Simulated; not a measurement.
Cu (fcc (Cu type)): measured values beside static-lattice DFT from the program (plane waves, PAW), each functional on its own relaxed cell.

Basis and source of the measured values:
- a, V: static lattice; 0 K; as given in Gábor I. Csonka, John P. Perdew, Adrienn Ruzsinszky et al., Physical Review B (2009), arXiv:0903.4037
- B₀: static lattice; 0 K; 0 K value with the zero-point phonon effect removed; as given in Daniel Mejia-Rodriguez, S. B. Trickey, Physical review. B. (2018), arXiv:1807.09216
- C11, C12, C44: 0 K or low temperature; 0 K; extrapolated to 0 K; zero-point effects included; as given in Cristiano Malica, Andrea Dal Corso, Journal of Physics Condensed Matter (2021), arXiv:2109.00459

```json
[
 {"quantity": "a (Å)", "measured": "3.595", "LDA": "3.518", "PBE": "3.629", "PBE+D3(BJ)": "?", "PBEsol": "3.564", "r²SCAN": "3.577", "r²SCAN+D4": "3.560"},
 {"quantity": "V (Å³/atom)", "measured": "11.62", "LDA": "10.89", "PBE": "11.95", "PBE+D3(BJ)": "?", "PBEsol": "11.31", "r²SCAN": "11.44", "r²SCAN+D4": "11.28"},
 {"quantity": "B₀ (GPa)", "measured": "144", "LDA": "189", "PBE": "141", "PBE+D3(BJ)": "?", "PBEsol": "168", "r²SCAN": "163", "r²SCAN+D4": "171"},
 {"quantity": "C11 (GPa)", "measured": "176", "LDA": "233", "PBE": "177", "PBE+D3(BJ)": "?", "PBEsol": "210", "r²SCAN": "202", "r²SCAN+D4": "211"},
 {"quantity": "C12 (GPa)", "measured": "125", "LDA": "167", "PBE": "124", "PBE+D3(BJ)": "?", "PBEsol": "147", "r²SCAN": "144", "r²SCAN+D4": "151"},
 {"quantity": "C44 (GPa)", "measured": "81.8", "LDA": "99.3", "PBE": "78.9", "PBE+D3(BJ)": "?", "PBEsol": "93.9", "r²SCAN": "91.8", "r²SCAN+D4": "97.0"}
]
```

### Question
What belongs in the gaps?

### Answer

- a (Å), PBE+D3(BJ): 3.563
- V (Å³/atom), PBE+D3(BJ): 11.31
- B₀ (GPa), PBE+D3(BJ): 166
- C11 (GPa), PBE+D3(BJ): 209
- C12 (GPa), PBE+D3(BJ): 145
- C44 (GPa), PBE+D3(BJ): 98.8

Errors where the measurement is reduced to the static lattice: a: LDA -2.1 %, PBE 0.9 %, PBE+D3(BJ) -0.9 %, PBEsol -0.9 %, r²SCAN -0.5 %, r²SCAN+D4 -1.0 %; V: LDA -6.3 %, PBE 2.9 %, PBE+D3(BJ) -2.6 %, PBEsol -2.6 %, r²SCAN -1.5 %, r²SCAN+D4 -2.9 %; B₀: LDA 30.7 %, PBE -2.2 %, PBE+D3(BJ) 15.3 %, PBEsol 16.3 %, r²SCAN 12.7 %, r²SCAN+D4 18.4 %.

Where the basis is not the static lattice, differences also hold thermal and zero-point effects, which the calculations leave out.

All cells were relaxed under the symmetry of their starts (and spin orders); stability against distortions was not tested throughout. Rows with no word on spin ran without spin polarisation.

Potentials: the later of the program's two PAW sets.

The program is a plane-wave DFT code.
